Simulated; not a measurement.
**BH4O (doublet): one geometry, many settings at distance B1–H4 along a hydrogen transfer = 1.486 Å**

Aim: run BH4O (doublet) at one geometry under a spread of methods and options, and see what each costs and gives.

Computed with an electronic-structure code, Gaussian basis. Level: the settings change from run to run.

5 further runs of the same task are left out: 1 for a mislabelled method, 2 that didn't finish, 2 set aside as unsound or not needed.

**1. What is computed**

The geometry derives from fragments relaxed apart (PBE0/def2-TZVP) and kept rigid, so it is no stationary point. A hydrogen atom is moved between rigid fragments.

6 atoms, charge 0, spin multiplicity 2.

Atoms are counted from 1 here; the program's logs count them from 0.

Bond lengths: B1–H2 1.193 Å, B1–H3 1.193 Å, H4–O5 1.039 Å, O5–H6 0.973 Å. Angles: H2–B1–H3 120.0°, H4–O5–H6 105.0°.

**2. CASCI(3,5)/STO-3G**

The input, in.yaml:

```yaml
crystal:
  periodic: [false, false, false]
  atoms:
    - {symbol: B, position_ang: [-1.410156, 0.030718, 0.000000]}
    - {symbol: H, position_ang: [-2.006889, 1.064290, 0.000000]}
    - {symbol: H, position_ang: [-2.006889, -1.002853, 0.000000]}
    - {symbol: H, position_ang: [0.075844, 0.030718, 0.000000]}
    - {symbol: O, position_ang: [1.114844, 0.030718, 0.000000]}
    - {symbol: H, position_ang: [1.366703, -0.909232, 0.000000]}
basis:
  gaussian: {orbitals: STO-3G}
magnetization: {spin_polarized: false, initial_magnetization: 1}
correlation: {active_space: {window: {electrons: 3, orbitals: 5}, fixed_orbitals: true}}
scf: {lower_state_search: off}
```

Run with:

```bash
> dft run in.yaml --threads 1 --pin off --events-out ev --progress --plain --max-ram 2393MiB
```

The program printed:

```text
Functional definition: HF
  name "HF"
  cite "Fock, Z. Phys. 61, 126 (1930) doi:10.1007/BF01340294"
  parent pbe
  exchange = exact_x
  correlation = 0
these checks for a lower state are left out or cut short: stability, starts, cluster_reference, orbital_swaps, neighbouring_geometries, increment
183 factors; integrals over basis functions are off by at most 5.7e-5 eV
mean field evaluation 1: about -2728.1802 eV, gradient 2.2e1 eV
mean field evaluation 2: about -2728.2313 eV, gradient 2.2e1 eV
mean field evaluation 4: about -2730.6827 eV, gradient 1.6e0 eV
mean field evaluation 8: about -2730.7011 eV, gradient 6.3e-3 eV
mean field -2730.70107953 eV, -100.3514137371 hartree, gradient 9.0e-7 eV, S^2 0.750000; 0 other end points of the search recorded, 0 dependent functions left out
reference -2730.70107953 eV, -100.3514137371 hartree; 9, 8 occupied and 5, 6 virtual orbitals, 183 factors
state -2730.72648195 eV, -100.3523472588 hartree
Total energy: -2730.72648195 eV, -100.3523472588 hartree
Checks for a lower state left out: stability, starts, cluster_reference, orbital_swaps, neighbouring_geometries, increment
```

Wall time 0.06 s (1 thread of Intel Xeon Platinum 8488C, shared host).

From the report: 24 determinants; active occupations 2.00, 1.00, 0.00, 0.00, 0.00.

**3. CCSD(T) on UHF/6-31G**

in.yaml, as its differences from that of step 2:

```diff
@@ -10,5 +10,4 @@
 basis:
-  gaussian: {orbitals: STO-3G}
-magnetization: {spin_polarized: false, initial_magnetization: 1}
-correlation: {active_space: {window: {electrons: 3, orbitals: 5}, fixed_orbitals: true}}
-scf: {lower_state_search: off}
+  gaussian: {orbitals: 6-31G, point_charges: [{charge: -1.00, position_ang: [4.546, -0.624, -0.283]}]}
+magnetization: {spin_polarized: true, initial_magnetization: 1}
+correlation: {method: ccsd_t, electrons: outside_noble_gas}
```

Same command.

The program printed (excerpt; [...] marks lines left out):

```text
Functional definition: HF
  name "HF"
  cite "Fock, Z. Phys. 61, 126 (1930) doi:10.1007/BF01340294"
  parent pbe
[...]
329 factors; integrals over basis functions are off by at most 2.9e-4 eV
[...]
mean field -2767.09649782 eV, -101.6889206895 hartree, gradient 1.7e-6 eV, S^2 0.772149; 6 other end points of the search recorded, 0 dependent functions left out
determinant -2767.09649782 eV, -101.6889206895 hartree, with singles and doubles -2772.46823561 eV, -101.8863284123 hartree
determinant -2765.63987992 eV, -101.6353909691 hartree, with singles and doubles -2771.29626805 eV, -101.8432593988 hartree
determinant -2764.62843004 eV, -101.5982208715 hartree, with singles and doubles -2769.38966890 eV, -101.7731931725 hartree
2 core orbitals not correlated: weight in the atoms' cores, before any rotation towards them, 1.000 or more for the frozen orbitals, at most 0.000 for the correlated occupied ones
reference -2767.09649782 eV, -101.6889206895 hartree; 7, 6 occupied and 17, 18 virtual orbitals, 329 factors
second order -4.76814960 eV of doubles, -0.00000000 eV of singles
cycle   1  -5.37152870 eV  change    2.1e-4 eV  update   1.7e-3
[...]
cycle   7  -5.37187874 eV  change   -3.8e-6 eV  update   1.2e-5
perturbative correction -0.07491600 eV, -0.0027531123 hartree
Total energy: -2772.54329256 eV, -101.8890867043 hartree
```

It took 0.6 s on 1 thread of Intel Xeon Platinum 8488C, shared host.

From the report: ⟨S²⟩ of the determinant 0.772 (pure doublet: 0.75); correlation -5.4468 eV; T1 0.017; largest double amplitude 0.05.

**4. CCSD on ROHF/cc-pVDZ**

in.yaml, as its differences from that of step 3:

```diff
@@ -10,4 +10,6 @@
 basis:
-  gaussian: {orbitals: 6-31G, point_charges: [{charge: -1.00, position_ang: [4.546, -0.624, -0.283]}]}
-magnetization: {spin_polarized: true, initial_magnetization: 1}
-correlation: {method: ccsd_t, electrons: outside_noble_gas}
+  gaussian: {orbitals: cc-pVDZ}
+magnetization: {spin_polarized: false, initial_magnetization: 1}
+correlation: {method: ccsd, electrons: all, diis_vectors: 12}
+scf: {lower_state_search: light}
+output: {forces: true}
```

The command is unchanged.

The program printed (excerpt; [...] marks lines left out):

```text
Functional definition: HF
  name "HF"
  cite "Fock, Z. Phys. 61, 126 (1930) doi:10.1007/BF01340294"
  parent pbe
[...]
433 factors; integrals over basis functions are off by at most 1.4e-3 eV
[...]
mean field -2768.56726417 eV, -101.7429703561 hartree, gradient 9.2e-6 eV, S^2 0.750000; 4 other end points of the search recorded, 0 dependent functions left out
[...]
determinant -2768.56726417 eV, -101.7429703561 hartree, with singles and doubles -2777.25941508 eV, -102.0624010101 hartree
determinant -2766.75707698 eV, -101.6764472037 hartree, with singles and doubles -2775.65829868 eV, -102.0035610675 hartree
determinant -2765.31948908 eV, -101.6236168227 hartree, with singles and doubles -2773.57368748 eV, -101.9269530193 hartree
reference -2768.56726417 eV, -101.7429703561 hartree; 9, 8 occupied and 39, 40 virtual orbitals, 433 factors
second order -7.86354831 eV of doubles, -0.07493582 eV of singles
cycle   1  -8.69228865 eV  change   -1.4e-4 eV  update   1.2e-3
[...]
cycle  10  -8.69253941 eV  change   -5.8e-7 eV  update   4.9e-7
[...]
Total energy: -2777.25980358 eV, -102.0624152873 hartree
Atom 0 at    -1.410156     0.030718     0.000000 Å, force    -1.742636    -0.036749    -0.000000 eV/Å
Atom 1 at    -2.006889     1.064290     0.000000 Å, force     0.131494     0.443786     0.000000 eV/Å
Atom 2 at    -2.006889    -1.002853     0.000000 Å, force     0.108456    -0.463779     0.000000 eV/Å
Atom 3 at     0.075844     0.030718     0.000000 Å, force     1.311825    -0.154366     0.000000 eV/Å
Atom 4 at     1.114844     0.030718     0.000000 Å, force     0.551833     0.022447     0.000000 eV/Å
Atom 5 at     1.366703    -0.909232     0.000000 Å, force    -0.360973     0.188661    -0.000000 eV/Å
Dipole moment:    -0.284471    -0.295693    -0.000000 e Å
```

Run time: 6.5 s. Hardware: 1 thread of Intel Xeon Platinum 8488C, shared host.

From the report: correlation -8.6925 eV; T1 0.018; largest double amplitude 0.05.

**5. CASSCF(5,3)/STO-3G**

in.yaml, as its differences from that of step 4:

```diff
@@ -10,6 +10,5 @@
 basis:
-  gaussian: {orbitals: cc-pVDZ}
+  gaussian: {orbitals: STO-3G}
 magnetization: {spin_polarized: false, initial_magnetization: 1}
-correlation: {method: ccsd, electrons: all, diis_vectors: 12}
-scf: {lower_state_search: light}
+correlation: {active_space: {window: {electrons: 5, orbitals: 3}, states: [{multiplicity: 2, weights: [1, 0.5]}]}}
 output: {forces: true}
```

Same command.

The program printed (excerpt; [...] marks lines left out):

```text
Functional definition: HF
  name "HF"
  cite "Fock, Z. Phys. 61, 126 (1930) doi:10.1007/BF01340294"
  parent pbe
[...]
217 factors; integrals over basis functions are off by at most 4.9e-8 eV
[...]
mean field -2730.70118289 eV, -100.3514175354 hartree, gradient 9.0e-7 eV, S^2 0.750000; 6 other end points of the search recorded, 0 dependent functions left out
reference -2730.70118289 eV, -100.3514175354 hartree; 9, 8 occupied and 5, 6 virtual orbitals, 217 factors
state -2730.33377873 eV, -100.3379156815 hartree
state -2727.83758471 eV, -100.2461822433 hartree
[...]
Total energy: -2729.50171405 eV, -100.3073378687 hartree
Atom 0 at    -1.410156     0.030718     0.000000 Å, force     0.749453    -0.145242     0.000000 eV/Å
Atom 1 at    -2.006889     1.064290     0.000000 Å, force     0.382926    -0.964247     0.000000 eV/Å
Atom 2 at    -2.006889    -1.002853     0.000000 Å, force     0.314408     0.943318    -0.000000 eV/Å
Atom 3 at     0.075844     0.030718     0.000000 Å, force    -7.868776     0.168998    -0.000000 eV/Å
Atom 4 at     1.114844     0.030718     0.000000 Å, force     6.174841     1.656709    -0.000000 eV/Å
Atom 5 at     1.366703    -0.909232     0.000000 Å, force     0.247147    -1.659536     0.000000 eV/Å
Dipole moment:     0.237737    -0.283605     0.000000 e Å
```

Run time: 0.18 s. Hardware: 1 thread of Intel Xeon Platinum 8488C, shared host.

From the report: 3 determinants; active occupations (of the averaged states) 2.00, 1.67, 1.33.

**6. MP2 on UHF/cc-pVDZ**

in.yaml, as its differences from that of step 5:

```diff
@@ -10,5 +10,4 @@
 basis:
-  gaussian: {orbitals: STO-3G}
-magnetization: {spin_polarized: false, initial_magnetization: 1}
-correlation: {active_space: {window: {electrons: 5, orbitals: 3}, states: [{multiplicity: 2, weights: [1, 0.5]}]}}
-output: {forces: true}
+  gaussian: {orbitals: cc-pVDZ}
+magnetization: {spin_polarized: true, initial_magnetization: 1}
+correlation: {method: mp2, electrons: outside_noble_gas}
```

The command is unchanged.

The program printed:

```text
Functional definition: HF
  name "HF"
  cite "Fock, Z. Phys. 61, 126 (1930) doi:10.1007/BF01340294"
  parent pbe
  exchange = exact_x
  correlation = 0
433 factors; integrals over basis functions are off by at most 1.4e-3 eV
mean field evaluation 1: about -2766.0037 eV, gradient 2.3e1 eV
mean field evaluation 2: about -2766.0306 eV, gradient 2.3e1 eV
mean field evaluation 4: about -2768.6351 eV, gradient 2.4e0 eV
mean field evaluation 8: about -2768.7142 eV, gradient 2.8e-1 eV
mean field evaluation 16: about -2768.7160 eV, gradient 2.3e-6 eV
mean field evaluation 32: about -2764.8004 eV, gradient 4.1e0 eV
mean field -2768.71595810 eV, -101.7484347570 hartree, gradient 2.3e-6 eV, S^2 0.765436; 3 other end points of the search recorded, 0 dependent functions left out
2 core orbitals not correlated: weight in the atoms' cores, before any rotation towards them, 1.000 or more for the frozen orbitals, at most 0.000 for the correlated occupied ones
reference -2768.71595810 eV, -101.7484347570 hartree; 7, 6 occupied and 39, 40 virtual orbitals, 433 factors
second order -7.64660263 eV of doubles, -0.00000000 eV of singles
Total energy: -2776.36256073 eV, -102.0294422208 hartree
```

Wall time 0.36 s (1 thread of Intel Xeon Platinum 8488C, shared host).

From the report: ⟨S²⟩ of the determinant 0.765 (pure doublet: 0.75).

**7. MP2 on UHF/6-31G**

in.yaml, as its differences from that of step 6:

```diff
@@ -10,4 +10,6 @@
 basis:
-  gaussian: {orbitals: cc-pVDZ}
+  gaussian: {orbitals: 6-31G}
 magnetization: {spin_polarized: true, initial_magnetization: 1}
-correlation: {method: mp2, electrons: outside_noble_gas}
+hamiltonian: {pseudopotentials: {relativity: scalar}}
+correlation: {method: mp2, electrons: all}
+scf: {lower_state_search: full}
```

Launched as before.

The program printed:

```text
Functional definition: HF
  name "HF"
  cite "Fock, Z. Phys. 61, 126 (1930) doi:10.1007/BF01340294"
  parent pbe
  exchange = exact_x
  correlation = 0
329 factors; integrals over basis functions are off by at most 2.9e-4 eV
mean field evaluation 1: about -2766.0824 eV, gradient 2.3e1 eV
mean field evaluation 2: about -2766.0809 eV, gradient 2.3e1 eV
mean field evaluation 4: about -2768.6943 eV, gradient 2.2e0 eV
mean field evaluation 8: about -2768.7687 eV, gradient 1.4e-3 eV
mean field evaluation 16: about -2763.3094 eV, gradient 5.4e-4 eV
mean field evaluation 32: about -2768.7492 eV, gradient 8.5e-1 eV
mean field evaluation 64: about -2768.7687 eV, gradient 1.9e-3 eV
mean field -2768.76868656 eV, -101.7503724923 hartree, gradient 9.2e-6 eV, S^2 0.766482; 8 other end points of the search recorded, 0 dependent functions left out
reference -2768.76868656 eV, -101.7503724923 hartree; 9, 8 occupied and 17, 18 virtual orbitals, 329 factors
second order -4.82966482 eV of doubles, -0.00000000 eV of singles
Total energy: -2773.59835138 eV, -101.9278594008 hartree
Relativity: scalar
```

It took 0.27 s on 1 thread of Intel Xeon Platinum 8488C, shared host.

From the report: ⟨S²⟩ of the determinant 0.766 (pure doublet: 0.75).

**8. BCCD(T)/cc-pVDZ**

in.yaml, as its differences from that of step 7:

```diff
@@ -10,6 +10,6 @@
 basis:
-  gaussian: {orbitals: 6-31G}
+  gaussian: {orbitals: cc-pVDZ}
 magnetization: {spin_polarized: true, initial_magnetization: 1}
-hamiltonian: {pseudopotentials: {relativity: scalar}}
-correlation: {method: mp2, electrons: all}
-scf: {lower_state_search: full}
+hamiltonian: {xc: {name: B3LYP}}
+correlation: {method: bccd_t, electrons: outside_noble_gas, diis_vectors: 1}
+output: {forces: true}
```

The command is unchanged.

The program printed (excerpt; [...] marks lines left out):

```text
Functional definition: B3LYP
  name "B3LYP"
  cite "Stephens, Devlin, Chabalowski & Frisch, J. Phys. Chem. 98, 11623 (1994) doi:10.1021/j100096a001"
  cite "Becke, Phys. Rev. A 38, 3098 (1988) doi:10.1103/PhysRevA.38.3098"
  cite "Lee, Yang & Parr, Phys. Rev. B 37, 785 (1988) doi:10.1103/PhysRevB.37.785"
  cite "Vosko, Wilk & Nusair, Can. J. Phys. 58, 1200 (1980) doi:10.1139/p80-159"
[...]
433 factors; integrals over basis functions are off by at most 1.4e-3 eV
[...]
mean field -2785.07343508 eV, -102.3495609485 hartree, gradient 7.6e-6 eV, S^2 0.753436; 2 other end points of the search recorded, 0 dependent functions left out
2 core orbitals not correlated: weight in the atoms' cores, before any rotation towards them, 1.000 or more for the frozen orbitals, at most 0.000 for the correlated occupied ones
reference -2768.35240227 eV, -101.7350743267 hartree; 7, 6 occupied and 39, 40 virtual orbitals, 433 factors
second order -8.01347849 eV of doubles, -0.24528035 eV of singles
cycle   1  -8.46597881 eV  change   -2.1e-1 eV  update   7.6e-2
[...]
cycle  26  -8.77162764 eV  change   -3.7e-7 eV  update   7.0e-7
perturbative correction -0.17550657 eV, -0.0064497475 hartree
[...]
Total energy: -2777.29953648 eV, -102.0638754444 hartree
Atom 0 at    -1.410156     0.030718     0.000000 Å, force    -1.639527    -0.043369    -0.000000 eV/Å
Atom 1 at    -2.006889     1.064290     0.000000 Å, force     0.106486     0.482218     0.000000 eV/Å
Atom 2 at    -2.006889    -1.002853     0.000000 Å, force     0.083386    -0.501454     0.000000 eV/Å
Atom 3 at     0.075844     0.030718     0.000000 Å, force     1.138502    -0.157243     0.000000 eV/Å
Atom 4 at     1.114844     0.030718     0.000000 Å, force     0.658193     0.151771     0.000000 eV/Å
Atom 5 at     1.366703    -0.909232     0.000000 Å, force    -0.347039     0.068076    -0.000000 eV/Å
Dipole moment:    -0.272329    -0.292705    -0.000000 e Å
```

It took 9 s on 1 thread of Intel Xeon Platinum 8488C, shared host; peak memory 0.27 GiB.

From the report: ⟨S²⟩ of the determinant 0.753 (pure doublet: 0.75); correlation -8.9471 eV; largest double amplitude 0.05.

**9. All runs side by side**

Where basis and cores are those of an earlier UCCSDT(Q)/cc-pVDZ run (-2777.3641 eV), and the state is the same kind, the miss against it is given.

```
                                       level         correlated  functions  energy (eV)  from UCCSDT(Q) (meV)    time
                           CASCI(3,5)/STO-3G                            14   -2730.7265                        0.06 s
CCSD(T) on UHF/6-31G (beside a point charge)  outside noble gas         26   -2772.5433                         0.6 s
                        CCSD on ROHF/cc-pVDZ                all         48   -2777.2598                         6.5 s
 CASSCF(5,3)/STO-3G (mean of several states)                            14   -2729.5017                        0.18 s
                          MP2 on UHF/cc-pVDZ  outside noble gas         48   -2776.3626                1001.6  0.36 s
           MP2 on UHF/6-31G (relativity set)                all         26   -2773.5984                        0.27 s
         BCCD(T)/cc-pVDZ (on B3LYP orbitals)  outside noble gas         48   -2777.2995                  64.6     9 s
```

**10. What came out**

| quantity | value |
| --- | --- |
| runs | 7 |
| quickest | CASCI(3,5)/STO-3G, 0.06 s |
| slowest | BCCD(T)/cc-pVDZ (on B3LYP orbitals), 9 s |

What this shows: Total energies in different bases, with other cores or another treatment of relativity can't be set against each other. BCCD(T)/cc-pVDZ (on B3LYP orbitals) took 150 times as long as CASCI(3,5)/STO-3G; the jobs differ in more than the method. Among the correlated runs with a miss given, it spans +65 to +1002 meV. Cores frozen from Kohn-Sham orbitals shift the total energy.
